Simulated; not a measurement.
Data:

InN:
```
CELL_PARAMETERS angstrom
      3.58056     0.00000     0.00000
     -1.79028     3.10085     0.00000
      0.00000     0.00000     5.78780
ATOMIC_POSITIONS crystal
  In 0.66667 0.33333 0.00196
  In 0.33333 0.66667 0.50196
  N  0.66667 0.33333 0.62324
  N  0.33333 0.66667 0.12324
```

This is the PBE-relaxed structure.

### Question
All from PBE in a plane-wave PAW code, unless another level is named. Give the electronic character.

### Answer
no gap, with almost no states at the Fermi level (zero-gap or semimetallic).

### Question
Next, the formation energy from the elements (no fitted shifts)?

### Answer
0.13 eV/atom.

Space group P6_3mc (wurtzite). The cell was relaxed with PBE under the symmetry of its start. The measured gap is 0.77 eV (E0, Γ; static lattice; as given in arXiv:2302.06325), which this level misses. The references are the lowest solids computed at this level, not always the standard phases (solids in place of the gases). Spin–orbit coupling is left out wherever it is not named.

Potentials: the later of the program's two PAW sets.
